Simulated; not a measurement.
InAs:
```xyz
2
Lattice="0.0000 3.0932 3.0932 3.0932 0.0000 3.0932 3.0932 3.0932 0.0000" Properties=species:S:1:pos:R:3 pbc="T T T"
In     0.0000     0.0000     0.0000
As     4.6398     4.6398     4.6398
```

Relaxed with PBE. Special points in fractions of this cell's reciprocal vectors: Γ (0.000, 0.000, 0.000); X (0.500, 0.000, 0.500); U (0.625, 0.250, 0.625); K (0.375, 0.375, 0.750); L (0.500, 0.500, 0.500); W (0.500, 0.250, 0.750).

Q: List the band energies nearest the Fermi level at these points for PBE with spin–orbit coupling (plane waves, PAW).

A: In eV from the Fermi level; about four levels below and three above (degenerate sets whole), none deeper than 8.9 eV; points with the same levels are listed once.

```
k                    below                above
-  -----------------------  -------------------
Γ  -0.65 -0.65 -0.34 -0.34  0.00 0.00 0.00 0.00
X  -2.22 -2.22 -2.21 -2.21  1.55 1.55 1.94 1.94
U  -3.07 -3.07 -1.88 -1.87       2.01 2.02 3.97
L  -1.13 -1.13 -0.89 -0.89  0.70 0.70 4.43 4.43
W  -2.84 -2.76 -2.74 -2.63       3.72 3.89 4.16
```

Space group F-43m (zinc blende). Symmetry was held in the PBE relaxation. The measured gap is 0.44 eV (E0, Γ; static lattice; as given in arXiv:2302.06325), which this level misses. The Fermi level of a semimetal is unsure by some 0.05 eV on such meshes.

Potentials: the earlier of the program's two PAW sets.
